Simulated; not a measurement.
According to DFT-PBEsol with PAW potentials, SnSe in the orthorhombic phase (Pnma; Sn on 4c, Se on 4c) relaxes to a = 8.184 Å, b = 4.126 Å, c = 6.094 Å. Its formation energy from the elements is -0.44 eV/atom, with no fitted shifts.

Electronic character: no gap, with almost no states at the Fermi level (zero-gap or semimetallic). HSE06 on the same cell gives 0.33 eV (a hybrid on a coarse mesh can open a false gap in a semimetal). Gap from PBEsol with spin–orbit coupling: none (metallic).

An equation-of-state fit gives a bulk modulus of 38.6 GPa. The elastic constants imply a Debye temperature near 225 K.

Measured, for comparison: gap (eV) 0.91 [compiled measured gap; temperature not stated; as given in Manish Kothakonda, Aaron D. Kaplan, Eric B. Isaacs et al., ACS Materials Au (2022), arXiv:2208.02841] against 0.00 (0.00 with spin–orbit coupling). The calculation is for a static lattice.

Symmetry was held in the PBEsol relaxation. The volume moved by 32 % from the start of the relaxation. As this level gives no gap, shear constants depend on the k-mesh and smearing (Fermi–Dirac, 0.1 eV here). The references are the lowest solids computed at this level, not always the standard phases. Spin–orbit coupling is left out wherever it is not named.

Potentials: the later of the program's two PAW sets.
